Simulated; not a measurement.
In DFT-r²SCAN with PAW potentials, Fe in the bcc (W type) structure (Im-3m) relaxes to a = 2.867 Å.

Electronic character: metallic (no gap). The magnetic state found is ferromagnetic.

Measured, for comparison: a (Å) 2.853 [static lattice; 0 K; as given in Daniel Mejia-Rodriguez, S. B. Trickey, Physical review. B. (2018), arXiv:1807.09216] against 2.867. The calculation is for a static lattice.

Symmetry was held in the r²SCAN relaxation. Magnetic state: ferromagnetic, chosen from 3 collinear starts compared on coarse meshes (ties went to the first, and starts can fall back to one state), not a proven ground state. Textbook magnetic order: ferromagnetic. Other orbital occupations within this spin state were not tried. For itinerant 3d metals, meta-GGAs of the SCAN family and hybrids are commonly reported to give too large moments.

Potentials: the earlier of the program's two PAW sets. The files were generated under PBE; for other functionals the program regenerates the frozen cores, and for LDA and PBEsol the local potential too.
